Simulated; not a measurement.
A short materials screen. A high bulk conductivity rests on phonons with long mean free paths, and thin layers cut exactly those.

The reference row is Si. Boundaries 50 nm apart add a scattering rate |v|/L to each mode. Flux 2 GW/m² across the layer.

Where the numbers come from: bulk κ: r²SCAN, phonon Boltzmann equation with three-phonon and isotope scattering, 300 K, full solution, mean over directions; bulk κ by relaxation time, film κ, the median mean free path: r²SCAN, phonon Boltzmann equation with three-phonon and isotope scattering, 300 K, relaxation-time approximation.

Runs started from generated or typed cells of the structure named: Si; PbS. Spin–orbit coupling is left out unless named.

| crystal | bulk κ (W/(m·K)) | bulk κ, relaxation time (W/(m·K)) | κ at 50 nm (W/(m·K)) | median mean free path (nm) | measured κ near 300 K (W/(m·K)) |
|---|---|---|---|---|---|
| NaI (rock salt) | 2.2 | 2.1 | 1.2 | 26 | 1.80 |
| Si (diamond type), reference | 150 | 150 | 34 | 220 | – |
| PbS (rock salt) | 1.8 | 1.5 | 1.4 | 1.6 | – |
| KCl (rock salt) | 11 | 7.7 | 5.6 | 16 | 7.10 |
| CaO (rock salt) | 29 | 27 | 15 | 29 | – |
| AgCl (rock salt) | 0.79 | 0.59 | 0.55 | 1.2 | 1 |

Model: share kept = film value/bulk value, both by relaxation time; drop = flux × thickness/κ; relative value = κ_film/κ_film,ref.

**Question.** Compute share kept, temperature drop and relative film κ for CaO, showing the steps.

**Answer.** 
- share kept: 100 × 15/27 = 56 %
- temperature drop: 2 GW/m² × 50 nm/15 = 6.7 K
- relative film κ: 15/34 = 0.44

**Question.** Put the candidates in order of relative film κ, highest first.

**Answer.** The same steps for every row:

| crystal | share kept (%) | temperature drop (K) | film κ (relative) |
|---|---|---|---|
| NaI (rock salt) | 57 | 83 | 0.035 |
| Si (diamond type), reference | 23 | 2.9 | 1.00 |
| PbS (rock salt) | 93 | 71 | 0.041 |
| KCl (rock salt) | 73 | 18 | 0.165 |
| CaO (rock salt) | 56 | 6.7 | 0.44 |
| AgCl (rock salt) | 93 | 180 | 0.0162 |

By relative film κ (highest first): Si (1.00 ± 0.18), CaO (0.44 ± 0.079), KCl (0.165 ± 0.030), PbS (0.041 ± 0.0074) ≈ NaI (0.035 ± 0.0063), AgCl (0.0162 ± 0.0029). The ± follows from allowances picked for this note (film κ 15 %, 10 % for the model), carried to first order and added in quadrature, each row's own inputs moving alone; ≈ joins neighbours closer than their two ± added in quadrature. On this figure 0 of 5 candidates do clearly better than the reference.

**Question.** How does share kept go with the median mean free path in this set, and what is the usual reason?

**Answer.** Share kept falls with the median mean free path in these rows (rank correlation −0.99 over 6 rows). The usual reason: the longer the paths that carry the heat, the more a boundary removes.

Bulk κ, computed minus measured: NaI +22 %, KCl +55 %, AgCl −21 %.

Four-phonon, defect and interface scattering are left out, and supercells and meshes follow a common rule, not a convergence test for each crystal. Rows were sampled with a lean to familiar crystals, related or not, whatever their agreement with measurement; tables with many equal figures were not kept. As a rule kept out of such tables: 4f compounds, open-shell compounds run without a Hubbard term, cells found unstable in the tests at hand, cells close to a higher symmetry, and runs set to a pressure or over 12 % in volume from the crystal's fullest run. A dash marks a value that is not given here.

A measured value of the kinds listed is shown where the reference table holds a checked lead value of that kind for the structure, not marked there as doubtful, approximate or recalled, whatever its agreement with ours; values from the Materials Project, the COD, web pages and sources after 2024 are not used, and direct gaps only where our runs find the gap direct. Sources of the measured entries: NaI κ (lattice; room temperature; 300 K), KCl κ (lattice; room temperature; 300 K), AgCl κ (lattice; room temperature; 300 K), as given in Toher et al. 2017, arXiv:1611.05714. Differences from them hold thermal and zero-point effects unless the basis says static lattice.
